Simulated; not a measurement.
With the unnamed program at the PBEsol level (PAW), SnO₂ in the rutile structure (P4_2/mnm) relaxes to a = 4.768 Å, c = 3.211 Å. Sn has 6 nearest neighbours from 2.07 Å (octahedral); O has 3 nearest neighbours from 2.07 Å (trigonal planar). Against the elements it lies at -1.68 eV/atom, with no fitted shifts.

It is gapped at this level: 0.92 eV (direct). The valence maximum lies at Γ and the conduction minimum at Γ. The screened hybrid HSE06 puts the gap at 2.76 eV. Gap from PBEsol with spin–orbit coupling: 0.93 eV. Electrons at the band edge weigh 0.17, 0.19, 0.19 mₑ (principal values). The hole mass is 1.3, 1.3, 1.7 mₑ (principal values).

The bulk modulus is 184 GPa. The relaxed-ion elastic constants in GPa are C11 = 229, C12 = 161, C13 = 143, C33 = 404, C44 = 89.4, C66 = 191. The elastic constants imply a Debye temperature near 519 K. Perturbation theory gives ε∞ = 4.60 (xx = yy), 4.91 (zz). Born charges are Sn +4.27, O -2.14 e.

Measured, for comparison: a (Å) 4.737 [room temperature; as given in Zenji Hiroi, Progress in Solid State Chemistry (2015), arXiv:1503.02262] against 4.768; c (Å) 3.186 [room temperature; as given in Zenji Hiroi, Progress in Solid State Chemistry (2015), arXiv:1503.02262] against 3.211; ε∞ 4.06 [temperature not stated; as given in Jiangang He, Cesare Franchini, Journal of Physics Condensed Matter (2017), arXiv:1706.08159] against 4.70. The calculation is for a static lattice.

Symmetry was held in the PBEsol relaxation. The references are the lowest solids computed at this level, not always the standard phases (solids in place of the gases). Scalar-relativistic: spin–orbit coupling is off unless named, which matters more the heavier the elements.

Potentials: the earlier of the program's two PAW sets. The files were generated under PBE; for other functionals the program regenerates the frozen cores, and for LDA and PBEsol the local potential too.
